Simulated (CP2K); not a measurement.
**CO (SMILES [C-]#[O+]): B3LYP/aug-cc-pVTZ**

What is the energy change on altering one bond length of CO at B3LYP/aug-cc-pVTZ? 

Program for the calculation: CP2K 2026.2.

1 further run of the same task is left out (it didn't finish).

**Measured values to compare with.**

NIST CCCBDB quotes, for the gas: dipole moment 0.11 D.

The runs below are set against these values where they give the same quantity.

## (1) Starting point

CO: 2 atoms, total charge 0, spin state singlet. SMILES: `[C-]#[O+]`. The coordinates come from a PBE0-D4/def2-TZVP relaxation.

Bond lengths: C1–O2 1.123 Å.

## (2) The energy at B3LYP/aug-cc-pVTZ

Input file gas.inp:

```
&FORCE_EVAL
  METHOD QS
  &DFT
    BASIS_SET_FILE_NAME ./aug_cc_pvtz.basis
    POTENTIAL_FILE_NAME POTENTIAL
    CHARGE 0
    MULTIPLICITY 1
    &QS
      METHOD GAPW
      EPS_DEFAULT 1.0E-10
    &END
    &MGRID
      CUTOFF 280
      REL_CUTOFF 50
      NGRIDS 4
    &END
    &POISSON
      PERIODIC NONE
      POISSON_SOLVER MULTIPOLE
    &END
    &SCF
      SCF_GUESS ATOMIC
      EPS_SCF 1.0E-06
      MAX_SCF 40
      &OT ON
        MINIMIZER DIIS
        PRECONDITIONER FULL_SINGLE_INVERSE
      &END
      &OUTER_SCF
        EPS_SCF 1.0E-06
        MAX_SCF 5
      &END
    &END
    &XC
      &XC_FUNCTIONAL
        &HYB_GGA_XC_B3LYP
        &END
      &END
      &HF
        FRACTION 0.2
        &SCREENING
          EPS_SCHWARZ 1.0E-10
          SCREEN_ON_INITIAL_P F
        &END
        &INTERACTION_POTENTIAL
          POTENTIAL_TYPE COULOMB
        &END
        &MEMORY
          MAX_MEMORY 1050
        &END
      &END
    &END
    &PRINT
      &MOMENTS
        PERIODIC F
        REFERENCE COM
        MAX_MOMENT 1
      &END
      &MO_CUBES
        NLUMO 1
        NHOMO -1
        WRITE_CUBE F
      &END
      &LOWDIN ON
      &END
      &HIRSHFELD OFF
      &END
    &END
  &END
  &SUBSYS
    &CELL
      ABC [angstrom] 9.6 8.9 9.1
      PERIODIC NONE
    &END
    &COORD
      C      5.279900     4.294900     4.797200
      O      4.320100     4.605100     4.302800
    &END
    &KIND C
      BASIS_SET aug-cc-pVTZ
      POTENTIAL ALL
      LEBEDEV_GRID 194
      RADIAL_GRID 100
    &END
    &KIND O
      BASIS_SET aug-cc-pVTZ
      POTENTIAL ALL
      LEBEDEV_GRID 194
      RADIAL_GRID 100
    &END
  &END
&END

&GLOBAL
  PROJECT_NAME gas
  RUN_TYPE ENERGY
  PRINT_LEVEL MEDIUM
&END
```

Started as:

```bash
OMP_NUM_THREADS=1 cp2k.psmp gas.inp > gas.out
```

Standard output:

```text
CP2K| version string:                                       CP2K version 2026.2
 CP2K| Input file name                                                   gas.inp

 GLOBAL| Basis set file name                                 ./aug_cc_pvtz.basis
 GLOBAL| Potential file name                                           POTENTIAL
 GLOBAL| Coordinate file name                                      __STD_INPUT__
 GLOBAL| Method name                                                        CP2K
 GLOBAL| Project name                                                        gas
 GLOBAL| Run type                                                         ENERGY
 GLOBAL| FFT library                                                       FFTW3
 GLOBAL| Diagonalization library                                       ScaLAPACK
 GLOBAL| Global print level                                               MEDIUM
 GLOBAL| Total number of message passing processes                             1
 GLOBAL| Number of threads for this process                                    1
 GLOBAL| CPU model name                                                  UNKNOWN

 CELL| Volume [angstrom^3]:                                           777.504000
 CELL| Vector a [angstrom]:       9.600     0.000     0.000   |a| =     9.600000
 CELL| Vector b [angstrom]:       0.000     8.900     0.000   |b| =     8.900000
 CELL| Vector c [angstrom]:       0.000     0.000     9.100   |c| =     9.100000
 CELL| Angle (b,c), alpha [degree]:                                    90.000000
 CELL| Angle (a,c), beta  [degree]:                                    90.000000
 CELL| Angle (a,b), gamma [degree]:                                    90.000000
 CELL| Numerically orthorhombic:                                             YES
 CELL| Periodicity                                                          NONE

 GENERATE|  Preliminary Number of Bonds generated:                             0
 GENERATE|  Achieved consistency in connectivity generation.

 PW_GRID| Information for grid number                                          1
 PW_GRID| Cutoff [a.u.]                                                     34.5
 PW_GRID| spherical cutoff:                                                   NO
 PW_GRID|   Bounds   1              0      49                Points:          50
 PW_GRID|   Bounds   2              0      49                Points:          50
 PW_GRID|   Bounds   3              0      49                Points:          50
 PW_GRID| Volume element (a.u.^3)  0.4197E-01     Volume (a.u.^3)      5246.8571
 PW_GRID| Grid span                                                    HALFSPACE

 DFT| Spin restricted Kohn-Sham (RKS) calculation                            RKS
 DFT| Multiplicity                                                             1
 DFT| Number of spin states                                                    1
 DFT| Charge                                                                   0
 DFT| Self-interaction correction (SIC)                                       NO
 DFT| Cutoffs: density                                              1.000000E-10
 DFT|          gradient                                             1.000000E-10
 DFT|          tau                                                  1.000000E-10
 DFT|          cutoff_smoothing_range                               0.000000E+00
 DFT| XC density smoothing                                                  NONE
 DFT| XC derivatives                                                          PW

 FUNCTIONAL| HYB_GGA_XC_B3LYP:
 FUNCTIONAL| {scale=1.000, spin-unpolarized}

[... 193 lines left out ...]
  Step     Update method      Time    Convergence         Total energy    Change
[... 6 lines left out ...]
  Decoupling Energy:                                               0.0008232680
[... 5 lines left out ...]
  Decoupling Energy:                                               0.0003761633
[... 5 lines left out ...]
  Decoupling Energy:                                               0.0000891010
[... 5 lines left out ...]
  Decoupling Energy:                                               0.0000139757
[... 5 lines left out ...]
  Decoupling Energy:                                               0.0000038271
[... 5 lines left out ...]
  Decoupling Energy:                                               0.0000007483
[... 5 lines left out ...]
  Decoupling Energy:                                               0.0000000121
[... 5 lines left out ...]
  Decoupling Energy:                                               0.0000000164
[... 5 lines left out ...]
  Decoupling Energy:                                               0.0000001473
[... 5 lines left out ...]
  Decoupling Energy:                                               0.0000003761
[... 5 lines left out ...]
  Decoupling Energy:                                               0.0000002669
[... 5 lines left out ...]
  Decoupling Energy:                                               0.0000006674
[... 5 lines left out ...]
  Decoupling Energy:                                               0.0000007848
[... 16 lines left out ...]
  Hartree energy:                                              20.80093010174920
[... 6 lines left out ...]
  Total energy:                                              -113.35873568475216
[... 17 lines left out ...]
  Decoupling Energy:                                               0.0000008172
[... 5 lines left out ...]
  Decoupling Energy:                                               0.0000009572
[... 5 lines left out ...]
  Decoupling Energy:                                               0.0000009867
[... 5 lines left out ...]
  Decoupling Energy:                                               0.0000009853
[... 5 lines left out ...]
  Decoupling Energy:                                               0.0000009853
[... 5 lines left out ...]
  Decoupling Energy:                                               0.0000009837
[... 5 lines left out ...]
  Decoupling Energy:                                               0.0000009830
[... 5 lines left out ...]
  Decoupling Energy:                                               0.0000009829
[... 5 lines left out ...]
  Decoupling Energy:                                               0.0000009828
[... 5 lines left out ...]
  Decoupling Energy:                                               0.0000009827
[... 5 lines left out ...]
  Decoupling Energy:                                               0.0000009828
[... 5 lines left out ...]
  Decoupling Energy:                                               0.0000009828
[... 5 lines left out ...]
  Decoupling Energy:                                               0.0000009828
[... 5 lines left out ...]
  Decoupling Energy:                                               0.0000009828
[... 15 lines left out ...]
  Exchange-correlation energy:                                 -4.24595059621637
[... 7 lines left out ...]
  outer SCF iter =    2 RMS gradient =   0.12E-04 energy =       -113.3588471078
[... 17 lines left out ...]
  Decoupling Energy:                                               0.0000009828
[... 1 line left out ...]
  Decoupling Energy:                                               0.0000009828
     3 OT DIIS     0.80E-01    1.0     0.00001168      -113.3588471082 -1.15E-08
  Decoupling Energy:                                               0.0000009828
     4 OT DIIS     0.80E-01    1.0     0.00000431      -113.3588471087 -4.88E-10
  Decoupling Energy:                                               0.0000009828
     5 OT DIIS     0.80E-01    1.0     0.00000429      -113.3588471087 -6.47E-11
  Decoupling Energy:                                               0.0000009829
     6 OT DIIS     0.80E-01    1.0     0.00000915      -113.3588471090 -2.62E-10
  Decoupling Energy:                                               0.0000009829
     7 OT DIIS     0.80E-01    1.0     0.00000492      -113.3588471093 -2.62E-10
  Decoupling Energy:                                               0.0000009829
     8 OT DIIS     0.80E-01    1.0     0.00000104      -113.3588471094 -8.77E-11
  Decoupling Energy:                                               0.0000009829
     9 OT DIIS     0.80E-01    1.0     0.00000587      -113.3588471093  1.00E-10
  Decoupling Energy:                                               0.0000009829
    10 OT DIIS     0.80E-01    1.0     0.00000116      -113.3588471094 -1.03E-10
  Decoupling Energy:                                               0.0000009829
    11 OT DIIS     0.80E-01    1.0     0.00000038      -113.3588471094 -5.49E-12

  *** SCF run converged in    11 steps ***

  Electronic density on regular grids:        -10.1736723061        3.8263276939
  Core density on regular grids:               14.0000000000        0.0000000000
  Hard and soft densities (Lebedev):          -70.4002988836      -66.5739718648
  Total Rho_soft + Rho1_hard - Rho1_soft      -13.9999993249
  Total charge density (r-space):               0.0000006751
  Total Rho_soft + Rho0_soft (g-space):         0.0000005718

  Overlap energy of the core charge distribution:               0.00001575274216
  Self energy of the core charge distribution:               -102.02286684691975
  Core Hamiltonian energy:                                    -13.97709256418080
  Hartree energy:                                              20.79819588138163
  Exchange-correlation energy:                                 -4.24595075208240
  Hartree-Fock Exchange energy:                                -2.66064633886153

  GAPW| Exc from hard and soft atomic rho1:                    -6.98783564284817
  GAPW| local Eh = 1 center integrals:                         -4.26266659859779

  Total energy:                                              -113.35884710936665

  outer SCF iter =    3 RMS gradient =   0.38E-06 energy =       -113.3588471094
  outer SCF loop converged in   3 iterations or   91 steps

 !-----------------------------------------------------------------------------!
                     Mulliken Population Analysis

 #  Atom  Element  Kind  Atomic population                           Net charge
       1     C        1          5.909773                              0.090227
       2     O        2          8.090227                             -0.090227
 # Total charge                             14.000000                 -0.000000

 !-----------------------------------------------------------------------------!

 LOWDIN POPULATION ANALYSIS

 #  Atom  Element  Kind  Atomic population                           Net charge
       1     C        1          6.010834                             -0.010834
       2     O        2          7.989166                              0.010834
 # Total charge                             14.000000                 -0.000000

 ELECTRIC/MAGNETIC MOMENTS
  Reference Point [Bohr]              8.94154379      8.45101888      8.53173210
  Charges
    Electronic=    -14.00000000    Core=    14.00000000    Total=    -0.00000000
  Dipoles are based on the traditional operator.
  Dipole moment [Debye]
    X= -0.9030701E-01 Y=  0.2928054E-01 Z= -0.4662262E-01  Total=      0.1057657

  Eigenvalues of the occupied subspace spin            1
 ---------------------------------------------
     -19.24232124    -10.29615669     -1.17598798     -0.58432205
      -0.48617513     -0.48616713     -0.38590867
 Fermi Energy [eV] :  -10.501109

  Using OT eigensolver for additional unoccupied orbitals spin            1
  Lowest Eigenvalues of the unoccupied subspace spin            1
 -----------------------------------------------------
 OT| Eigensolver reached convergence in 41 iterations
      -0.03915728

 HOMO - LUMO gap [eV] :    9.435585

 ENERGY| Total FORCE_EVAL ( QS ) energy [hartree]           -113.358847109366650

 MEMORY| Estimated peak process memory [MiB]                                 583

 -------------------------------------------------------------------------------
 ----                             MULTIGRID INFO                            ----
 -------------------------------------------------------------------------------
 count for grid        1:          56091          cutoff [a.u.]          140.00
 count for grid        2:           6995          cutoff [a.u.]           46.67
 count for grid        3:           3151          cutoff [a.u.]           15.56
 count for grid        4:            403          cutoff [a.u.]            5.19
 total gridlevel count  :          66640

 -------------------------------------------------------------------------------
 -                                                                             -
 -                                T I M I N G                                  -
 -                                                                             -
 -------------------------------------------------------------------------------
 SUBROUTINE                       CALLS  ASD         SELF TIME        TOTAL TIME
                                MAXIMUM       AVERAGE  MAXIMUM  AVERAGE  MAXIMUM
 CP2K                                 1  1.0    0.008    0.008   95.719   95.719
 qs_energies                          1  2.0    0.000    0.000   95.499   95.499
 scf_env_do_scf                       1  3.0    0.000    0.000   95.271   95.271
 qs_ks_update_qs_env                 94  5.0    0.001    0.001   89.397   89.397
 rebuild_ks_matrix                   91  6.0    0.000    0.000   89.393   89.393
 qs_ks_build_kohn_sham_matrix        91  7.0    0.011    0.011   89.392   89.392
 scf_env_do_scf_inner_loop           91  4.0    0.006    0.006   85.810   85.810
 qs_vxc_create                       91  8.0    0.002    0.002   49.559   49.559
 xc_vxc_pw_create                    91  9.0    0.346    0.346   49.558   49.558
 xc_rho_set_and_dset_create          91 10.0    0.233    0.233   41.205   41.205
 xc_functional_eval                 455 10.2    0.003    0.003   39.547   39.547
 libxc_lda_eval                     455 11.2   39.538   39.538   39.544   39.544
 fft_wrap_pw1pw2                   1643 10.3    0.021    0.021   20.167   20.167
 fft_wrap_pw1pw2_140               1094 11.7    0.146    0.146   19.541   19.541
 hfx_ks_matrix                       91  8.0    0.002    0.002   14.647   14.647
 -------------------------------------------------------------------------------

 -------------------------------------------------------------------------------
```

It took 96 s on 1 thread of Arm Neoverse V2, shared host; peak memory 0.57 GiB.

[end of part 1 of 2]
